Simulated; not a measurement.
# SiH₄O (singlet): correlated methods under varied settings at scale of all distances = 1.742, part 2 of 2

Gaussian basis; the settings change from run to run.

## 5. CCSD(T) on UHF/STO-3G

Input file in.yaml:

```yaml
crystal:
  periodic: [false, false, false]
  atoms:
    - {symbol: Si, position_ang: [0.000000, -0.043230, 0.975532]}
    - {symbol: O, position_ang: [0.000000, 0.168307, -1.887346]}
    - {symbol: H, position_ang: [2.096608, -1.299975, 1.842623]}
    - {symbol: H, position_ang: [0.000000, 2.378030, 1.863867]}
    - {symbol: H, position_ang: [-2.096608, -1.299975, 1.842623]}
    - {symbol: H, position_ang: [0.000000, -1.245105, -2.773067]}
basis:
  gaussian: {orbitals: STO-3G}
magnetization: {spin_polarized: true, initial_magnetization: 0}
correlation: {method: ccsd_t, electrons: outside_noble_gas}
accuracy: high
scf: {lower_state_search: light}
```

Run with:

```
$ dft run in.yaml --threads 1 --pin off --events-out ev --progress --plain --max-ram 2393MiB
```

What it wrote:

```text
Functional definition: HF
  name "HF"
  cite "Fock, Z. Phys. 61, 126 (1930) doi:10.1007/BF01340294"
  parent pbe
  exchange = exact_x
  correlation = 0
284 factors; integrals over basis functions are off by at most 3.6e-8 eV
mean field evaluation 1: about -9801.4659 eV, gradient 2.8e1 eV
mean field evaluation 2: about -9801.4733 eV, gradient 2.8e1 eV
mean field evaluation 4: about -9808.3098 eV, gradient 2.2e1 eV
mean field evaluation 8: about -9813.4364 eV, gradient 1.0e1 eV
mean field evaluation 16: about -9815.1824 eV, gradient 1.1e-1 eV
mean field evaluation 32: about -9827.4628 eV, gradient 4.8e-3 eV
mean field evaluation 64: about -9822.9429 eV, gradient 1.2e1 eV
mean field evaluation 96: about -9815.1662 eV, gradient 1.2e-3 eV
mean field evaluation 128: about -9815.7230 eV, gradient 3.4e0 eV
mean field evaluation 160: about -9827.6030 eV, gradient 2.2e-5 eV
mean field evaluation 192: about -9828.0817 eV, gradient 6.1e-2 eV
mean field evaluation 224: about -9828.1428 eV, gradient 1.4e-1 eV
mean field evaluation 256: about -9827.6030 eV, gradient 3.3e-5 eV
mean field evaluation 288: about -9823.7370 eV, gradient 5.7e0 eV
mean field evaluation 320: about -9825.5183 eV, gradient 3.3e-1 eV
mean field evaluation 352: about -9825.4505 eV, gradient 7.0e-4 eV
mean field evaluation 384: about -9825.2915 eV, gradient 3.8e-3 eV
mean field evaluation 416: about -9827.5924 eV, gradient 3.1e-2 eV
mean field evaluation 448: about -9827.5680 eV, gradient 2.2e-2 eV
mean field evaluation 480: about -9827.4531 eV, gradient 1.6e-1 eV
mean field evaluation 512: about -9827.4503 eV, gradient 2.1e-1 eV
mean field evaluation 544: about -9826.7353 eV, gradient 3.2e-1 eV
mean field evaluation 576: about -9826.7138 eV, gradient 1.3e-1 eV
mean field evaluation 608: about -9826.6239 eV, gradient 4.4e-2 eV
mean field evaluation 640: about -9826.4809 eV, gradient 1.0e0 eV
mean field evaluation 672: about -9826.6077 eV, gradient 4.3e-3 eV
mean field evaluation 704: about -9825.8973 eV, gradient 3.0e-1 eV
mean field evaluation 736: about -9825.8932 eV, gradient 8.3e-3 eV
mean field evaluation 768: about -9825.3324 eV, gradient 9.8e-1 eV
mean field evaluation 800: about -9825.4582 eV, gradient 5.2e-4 eV
mean field evaluation 832: about -9825.3107 eV, gradient 3.6e-3 eV
mean field evaluation 864: about -9825.2411 eV, gradient 1.6e-1 eV
mean field evaluation 896: about -9825.2848 eV, gradient 1.2e-3 eV
mean field evaluation 928: about -9825.1856 eV, gradient 5.4e-1 eV
mean field evaluation 960: about -9825.1697 eV, gradient 1.9e-4 eV
mean field evaluation 992: about -9828.0325 eV, gradient 6.0e-2 eV
mean field evaluation 1024: about -9825.7851 eV, gradient 3.7e-2 eV
mean field -9828.14343499 eV, -361.1776094810 hartree, gradient 2.2e-8 eV, S^2 3.460411; 46 other end points of the search recorded, 0 dependent functions left out
determinant -9828.14343499 eV, -361.1776094810 hartree, with singles and doubles -9829.71246493 eV, -361.2352702677 hartree
determinant -9828.07594944 eV, -361.1751294327 hartree, with singles and doubles -9829.64453970 eV, -361.2327740615 hartree
determinant -9827.95875699 eV, -361.1708226898 hartree, with singles and doubles -9829.39242822 eV, -361.2235091357 hartree
determinant -9827.60300580 eV, -361.1577490745 hartree, with singles and doubles -9828.93708240 eV, -361.2067754853 hartree
determinant -9827.59263228 eV, -361.1573678548 hartree, with singles and doubles -9828.93289087 eV, -361.2066214496 hartree
determinant -9827.56844397 eV, -361.1564789508 hartree, with singles and doubles -9828.82547301 eV, -361.2026739160 hartree
determinant -9827.56791135 eV, -361.1564593774 hartree, with singles and doubles -9828.88612990 eV, -361.2049030156 hartree
determinant -9827.46277562 eV, -361.1525957106 hartree, with singles and doubles -9829.17956045 eV, -361.2156863895 hartree
determinant -9827.41255338 eV, -361.1507500772 hartree, with singles and doubles -9829.13753212 eV, -361.2141418769 hartree
determinant -9827.09526338 eV, -361.1390898847 hartree, with singles and doubles -9828.10001843 eV, -361.1760139517 hartree
determinant -9826.71559818 eV, -361.1251374461 hartree, with singles and doubles -9829.13137543 eV, -361.2139156224 hartree
determinant -9826.71449905 eV, -361.1250970537 hartree, with singles and doubles -9829.12985812 eV, -361.2138598624 hartree
determinant -9826.62393061 eV, -361.1217687249 hartree, with singles and doubles -9827.42307197 eV, -361.1511366285 hartree
determinant -9826.60765532 eV, -361.1211706190 hartree, with singles and doubles -9827.36660534 eV, -361.1490615180 hartree
determinant -9826.34223034 eV, -361.1114164312 hartree, with singles and doubles -9827.39239712 eV, -361.1500093482 hartree
determinant -9826.32588781 eV, -361.1108158540 hartree, with singles and doubles -9827.38247539 eV, -361.1496447314 hartree
determinant -9826.23101522 eV, -361.1073293506 hartree, with singles and doubles -9826.56157376 eV, -361.1194771530 hartree
determinant -9825.89316556 eV, -361.0949136048 hartree, with singles and doubles -9826.48359635 eV, -361.1166115362 hartree
determinant -9825.87169239 eV, -361.0941244802 hartree, with singles and doubles -9826.48556005 eV, -361.1166837008 hartree
determinant -9825.78157513 eV, -361.0908127320 hartree, with singles and doubles -9826.11660592 eV, -361.1031248864 hartree
determinant -9825.48530400 eV, -361.0799249690 hartree, with singles and doubles -9826.49703679 eV, -361.1171054631 hartree
determinant -9825.45816812 eV, -361.0789277436 hartree, with singles and doubles -9826.00695007 eV, -361.0990951083 hartree
determinant -9825.45052225 eV, -361.0786467631 hartree, with singles and doubles -9826.40497100 eV, -361.1137221079 hartree
determinant -9825.37592042 eV, -361.0759051963 hartree, with singles and doubles -9826.70440347 eV, -361.1247260482 hartree
determinant -9825.31064554 eV, -361.0735063888 hartree, with singles and doubles -9826.61610226 eV, -361.1214810385 hartree
determinant -9825.29152320 eV, -361.0728036558 hartree, with singles and doubles -9826.39305837 eV, -361.1132843266 hartree
determinant -9825.28481086 eV, -361.0725569818 hartree, with singles and doubles -9826.23049163 eV, -361.1073101090 hartree
determinant -9825.23088290 eV, -361.0705751660 hartree, with singles and doubles -9826.17372944 eV, -361.1052241373 hartree
determinant -9825.22472138 eV, -361.0703487341 hartree, with singles and doubles -9826.13929033 eV, -361.1039585233 hartree
determinant -9825.16974839 eV, -361.0683285140 hartree, with singles and doubles -9825.55443542 eV, -361.0824655016 hartree
determinant -9825.16713698 eV, -361.0682325464 hartree, with singles and doubles -9825.53813459 eV, -361.0818664572 hartree
determinant -9815.16624656 eV, -360.7007066023 hartree, with singles and doubles -9827.20321975 eV, -361.1430572080 hartree
determinant -9828.14343499 eV, -361.1776094810 hartree, with singles and doubles -9830.01532216 eV, -361.2464000657 hartree
determinant -9828.07594944 eV, -361.1751294327 hartree, with singles and doubles -9829.96596798 eV, -361.2445863330 hartree
determinant -9827.95875699 eV, -361.1708226898 hartree, with singles and doubles -9829.75923032 eV, -361.2369888642 hartree
determinant -9827.60300580 eV, -361.1577490745 hartree, with singles and doubles -9829.36599715 eV, -361.2225378118 hartree
determinant -9827.59263228 eV, -361.1573678548 hartree, with singles and doubles -9829.30181192 eV, -361.2201790481 hartree
determinant -9827.56844397 eV, -361.1564789508 hartree, with singles and doubles -9829.30871518 eV, -361.2204327382 hartree
determinant -9827.56791135 eV, -361.1564593774 hartree, with singles and doubles -9829.26478730 eV, -361.2188184185 hartree
determinant -9827.46277562 eV, -361.1525957106 hartree, with singles and doubles -9830.16513603 eV, -361.2519056239 hartree
determinant -9827.41255338 eV, -361.1507500772 hartree, with singles and doubles -9830.19245069 eV, -361.2529094189 hartree
determinant -9827.09526338 eV, -361.1390898847 hartree, with singles and doubles -9828.13180877 eV, -361.1771822253 hartree
determinant -9826.71559818 eV, -361.1251374461 hartree, with no singles and doubles
determinant -9826.71449905 eV, -361.1250970537 hartree, with singles and doubles -9829.72974500 eV, -361.2359052987 hartree
determinant -9826.62393061 eV, -361.1217687249 hartree, with no singles and doubles
determinant -9826.60765532 eV, -361.1211706190 hartree, with no singles and doubles
determinant -9826.34223034 eV, -361.1114164312 hartree, with no singles and doubles
determinant -9826.32588781 eV, -361.1108158540 hartree, with no singles and doubles
determinant -9826.23101522 eV, -361.1073293506 hartree, with no singles and doubles
determinant -9825.89316556 eV, -361.0949136048 hartree, with no singles and doubles
determinant -9825.87169239 eV, -361.0941244802 hartree, with no singles and doubles
determinant -9825.78157513 eV, -361.0908127320 hartree, with no singles and doubles
determinant -9825.48530400 eV, -361.0799249690 hartree, with no singles and doubles
determinant -9825.45816812 eV, -361.0789277436 hartree, with no singles and doubles
determinant -9825.45052225 eV, -361.0786467631 hartree, with no singles and doubles
determinant -9825.37592042 eV, -361.0759051963 hartree, with no singles and doubles
determinant -9825.31064554 eV, -361.0735063888 hartree, with no singles and doubles
determinant -9825.29152320 eV, -361.0728036558 hartree, with no singles and doubles
determinant -9825.28481086 eV, -361.0725569818 hartree, with no singles and doubles
determinant -9825.23088290 eV, -361.0705751660 hartree, with no singles and doubles
determinant -9825.22472138 eV, -361.0703487341 hartree, with no singles and doubles
determinant -9825.16974839 eV, -361.0683285140 hartree, with no singles and doubles
determinant -9825.16713698 eV, -361.0682325464 hartree, with no singles and doubles
determinant -9815.16624656 eV, -360.7007066023 hartree, with no singles and doubles
determinant -9825.92361863 eV, -361.0960327346 hartree, with singles and doubles -9829.50988160 eV, -361.2278254677 hartree
6 core orbitals not correlated: weight in the atoms' cores, before any rotation towards them, 1.000 or more for the frozen orbitals, at most 0.000 for the correlated occupied ones
reference -9828.14343499 eV, -361.1776094810 hartree; 7, 7 occupied and 5, 5 virtual orbitals, 284 factors
second order -0.33032503 eV of doubles, -0.00000000 eV of singles
cycle   1  -1.87188911 eV  change   -1.9e-6 eV  update   7.8e-6
cycle   2  -1.87189424 eV  change   -5.1e-6 eV  update   7.3e-6
cycle   3  -1.87190583 eV  change   -1.2e-5 eV  update   6.4e-6
cycle   4  -1.87191490 eV  change   -9.1e-6 eV  update   5.1e-6
cycle   5  -1.87191976 eV  change   -4.9e-6 eV  update   4.0e-6
cycle   6  -1.87192054 eV  change   -7.8e-7 eV  update   3.1e-6
cycle   7  -1.87191787 eV  change    2.7e-6 eV  update   2.3e-6
cycle   8  -1.87191328 eV  change    4.6e-6 eV  update   2.0e-6
cycle   9  -1.87190772 eV  change    5.6e-6 eV  update   1.6e-6
cycle  10  -1.87190213 eV  change    5.6e-6 eV  update   1.3e-6
cycle  11  -1.87190045 eV  change    1.7e-6 eV  update   1.0e-6
cycle  12  -1.87189849 eV  change    2.0e-6 eV  update   8.9e-7
cycle  13  -1.87189837 eV  change    1.2e-7 eV  update   7.4e-7
cycle  14  -1.87189921 eV  change   -8.4e-7 eV  update   6.2e-7
cycle  15  -1.87189998 eV  change   -7.7e-7 eV  update   4.5e-7
cycle  16  -1.87190030 eV  change   -3.2e-7 eV  update   2.8e-7
cycle  17  -1.87190062 eV  change   -3.3e-7 eV  update   1.8e-7
cycle  18  -1.87190086 eV  change   -2.4e-7 eV  update   1.2e-7
cycle  19  -1.87190097 eV  change   -1.0e-7 eV  update   1.2e-7
cycle  20  -1.87190069 eV  change    2.8e-7 eV  update   3.0e-7
cycle  21  -1.87189993 eV  change    7.6e-7 eV  update   2.3e-7
cycle  22  -1.87189919 eV  change    7.3e-7 eV  update   1.9e-7
cycle  23  -1.87189823 eV  change    9.6e-7 eV  update   1.5e-7
cycle  24  -1.87189758 eV  change    6.5e-7 eV  update   1.0e-7
cycle  25  -1.87189728 eV  change    3.0e-7 eV  update   7.9e-8
cycle  26  -1.87189696 eV  change    3.2e-7 eV  update   6.6e-8
cycle  27  -1.87189669 eV  change    2.7e-7 eV  update   5.1e-8
cycle  28  -1.87189657 eV  change    1.2e-7 eV  update   3.4e-8
cycle  29  -1.87189649 eV  change    7.7e-8 eV  update   2.7e-8
cycle  30  -1.87189645 eV  change    4.3e-8 eV  update   2.3e-8
cycle  31  -1.87189642 eV  change    2.7e-8 eV  update   1.8e-8
cycle  32  -1.87189640 eV  change    2.2e-8 eV  update   1.4e-8
cycle  33  -1.87189636 eV  change    3.6e-8 eV  update   1.1e-8
cycle  34  -1.87189635 eV  change    1.7e-8 eV  update   7.8e-9
cycle  35  -1.87189635 eV  change    2.4e-9 eV  update   6.1e-9
cycle  36  -1.87189635 eV  change   -5.8e-9 eV  update   4.7e-9
cycle  37  -1.87189636 eV  change   -1.0e-8 eV  update   3.6e-9
cycle  38  -1.87189637 eV  change   -9.4e-9 eV  update   2.8e-9
cycle  39  -1.87189638 eV  change   -8.0e-9 eV  update   2.2e-9
cycle  40  -1.87189639 eV  change   -8.1e-9 eV  update   1.9e-9
cycle  41  -1.87189639 eV  change   -6.6e-9 eV  update   1.6e-9
cycle  42  -1.87189640 eV  change   -7.1e-9 eV  update   1.4e-9
cycle  43  -1.87189641 eV  change   -4.9e-9 eV  update   1.2e-9
cycle  44  -1.87189641 eV  change   -3.1e-9 eV  update  9.8e-10
cycle  45  -1.87189641 eV  change   -2.7e-9 eV  update  8.4e-10
cycle  46  -1.87189641 eV  change   -2.6e-9 eV  update  7.3e-10
cycle  47  -1.87189642 eV  change   -2.5e-9 eV  update  6.4e-10
cycle  48  -1.87189642 eV  change   -2.3e-9 eV  update  5.6e-10
cycle  49  -1.87189642 eV  change   -1.9e-9 eV  update  4.8e-10
cycle  50  -1.87189642 eV  change   -1.1e-9 eV  update  4.2e-10
perturbative correction -0.01420626 eV, -0.0005220706 hartree
Total energy: -9830.02953768 eV, -361.2469224763 hartree
```

Run time: 22 s. Hardware: 1 thread of Arm Neoverse V1, shared host.

From the report: ⟨S²⟩ of the determinant 3.460 (pure singlet: 0.00); correlation -1.8861 eV; T1 0.087; largest double amplitude 0.33. The determinant is far from a pure spin state, so its energy mixes those of several spin states (harmless only where they are near-degenerate, as at dissociation).

## 6. The runs in one table

 † marks a result that the program doubts.

```csv
level,correlated,functions,energy (eV),time
BCCD(T) on UHF/cc-pVDZ,outside noble gas,52,-9957.6818,40 s
"NEVPT2(8,5)/6-31G* (beside a point charge) †",valence,42,-9953.0459,2.2 s
CCSD on RHF/def2-SVPD †,outside noble gas,79,-9952.9097,20 s
CCSD(T) on UHF/STO-3G,outside noble gas,18,-9830.0295,22 s
```

## 7. Results

The summary covers parts 1 to 2.

```
quantity                                                value
    runs                                                    4
quickest  NEVPT2(8,5)/6-31G* (beside a point charge) †, 2.2 s
 slowest                         BCCD(T) on UHF/cc-pVDZ, 40 s
```

**Reading.** Total energies in different bases, with other cores or another treatment of relativity can't be set against each other. BCCD(T) on UHF/cc-pVDZ took 18 times as long as NEVPT2(8,5)/6-31G* (beside a point charge) †; the jobs differ in more than the method.
